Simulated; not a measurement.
Bulk modulus and its pressure derivative give the pressure that a small compression needs; a soft, simple solid makes a sensitive pressure gauge, a stiff one a good anvil or seat.

The yardstick is MgO. Hydrostatic compression by 5 % of the volume (V₀/V = 1.0526), no change of phase.

Methods, by column: B₀, B₀′: r²SCAN, Birch–Murnaghan fit of energy against volume; volume per atom: r²SCAN, relaxed cell.

Runs started from generated or typed cells of the structure named: fcc Ir; MgO; IrO2. Not checked to be the ambient phase: IrGa (CsCl type); AgZn (CsCl type); Ni3Sn4 (C2/m, mS14); VIr3 (Cu3Au type); ZrPt3 (Cu3Au type); LaIr2Si2 (I4/mmm, tI10); LaIr2 (Fd-3m, cF24). Run without spin polarisation: Ni3Sn4 (C2/m, mS14), VIr3 (Cu3Au type). Spin–orbit coupling is left out unless named.

The figures follow from the printed values by these rules: linear estimate = B₀ × compression; P = (B₀/B₀′)[(V₀/V)^B₀′ − 1]; modulus under load = B₀ + B₀′P; relative pressure = P/P_ref.

```tsv
crystal	B₀ (GPa)	B₀′	V (Å³/atom)	measured B₀ (GPa)	linear estimate (GPa)	Murnaghan pressure (GPa)	modulus there (GPa)	pressure (relative)
IrGa (CsCl type)	244	4.9	13.86	–	12	24.17	362	2.5
AgZn (CsCl type)	107	5.4	15.49	–	5.4	6.320	141	0.66
Ni3Sn4 (C2/m, mS14)	111	5.1	17.73	–	5.6	6.503	144	0.68
VIr3 (Cu3Au type)	347	4.8	13.82	–	17	20.17	444	2.1
fcc Ir	377	5.0	14.20	365	19	22.03	487	2.3
Nb3Sn (Pm-3n)	170	4.1	18.65	165	8.5	9.698	210	1.02
MgO (rock salt), reference	167	4.1	9.29	170	8.4	9.527	206	1.00
ZrPt3 (Cu3Au type)	241	4.9	16.27	–	12	14.04	310	1.47
LaIr2Si2 (I4/mmm, tI10)	146	6.0	17.66	–	7.3	8.763	199	0.92
IrO2 (rutile)	291	4.6	10.61	–	15	16.82	368	1.77
LaIr2 (Fd-3m, cF24)	186	4.6	19.04	–	9.3	10.75	235	1.13
```

Question: A slip was made in one value of «Murnaghan pressure (GPa)» and carried on. Locate it and redo the row.

Answer: The row of IrGa (CsCl type) shows 24.17. From its own inputs, P = (244/4.9) × (1.0526^4.9 − 1) = 14.22 GPa. Carried on: modulus there: 244 + 4.9 × 14.22 = 314 GPa; relative pressure: 14.22/9.527 = 1.49. The other rows agree with the rules.

With the correction: In order of relative pressure, highest first: fcc Ir (2.3 ± 0.12), VIr3 (Cu3Au type) (2.1 ± 0.11), IrO2 (1.77 ± 0.090), IrGa (CsCl type) (1.49 ± 0.076) ≈ ZrPt3 (Cu3Au type) (1.47 ± 0.075), LaIr2 (Fd-3m, cF24) (1.13 ± 0.058), Nb3Sn (1.02 ± 0.052) ≈ MgO (1.00 ± 0.051), LaIr2Si2 (I4/mmm, tI10) (0.92 ± 0.047), Ni3Sn4 (C2/m, mS14) (0.68 ± 0.035) ≈ AgZn (CsCl type) (0.66 ± 0.034). The ± follows from allowances picked for this note (B₀ 5 %, B₀′ 0.4), carried to first order and added in quadrature, each row's own inputs moving alone; ≈ joins neighbours closer than their two ± added in quadrature.

B₀, computed minus measured: fcc Ir +3 %, Nb3Sn +3 %, MgO −2 %. With the measured B₀ in place of the computed one, relative pressure becomes fcc Ir 2.2, MgO 1.00, Nb3Sn 0.97, which reorders only rows that stay tied. The measured values are not all on one basis (see the sources).

B₀′ is the least certain number of such a fit, often by half a unit. Where several phases of a formula are at hand, those over 0.1 eV/atom above the lowest were not drawn (by r²SCAN where it compared them, else by the largest value; a layered or molecular lowest phase counts only with a dispersion term); other phases could lie lower still. Rows are perfect crystals in the structures named, stable or not; films, defects and interfaces will differ. Rows were sampled with a lean to familiar crystals, related or not, whatever their agreement with measurement; tables with many equal figures were not kept. Limits of the draw: no layered crystals, B₀′ of 2 to 8; no unfamiliar magnets, and cubic perovskites only if shown or known to be stable. As a rule kept out of such tables: 4f compounds, open-shell compounds run without a Hubbard term, cells found unstable in the tests at hand, cells close to a higher symmetry, and runs set to a pressure or over 12 % in volume from the crystal's fullest run. A dash marks a value that is not given here.

A measured value of the kinds listed is shown where the reference table holds a checked lead value of that kind for the structure, not marked there as doubtful, approximate or recalled, whatever its agreement with ours; values from the Materials Project, the COD, web pages and sources after 2024 are not used, and direct gaps only where our runs find the gap direct. Measured values: fcc Ir B₀ (static lattice; corrected for temperature and zero-point phonon effects), as given in Levämäki et al. 2014, arXiv:1402.3671. Nb3Sn B₀ (0 K or low temperature; 4 K), as given in Lu et al. 1997, arXiv:cond-mat/9704251. MgO B₀ (static lattice; 0 K value with the zero-point phonon effect removed), as given in Mejia-Rodriguez et al. 2018, arXiv:1807.09216. Differences from them hold thermal and zero-point effects unless the basis says static lattice.
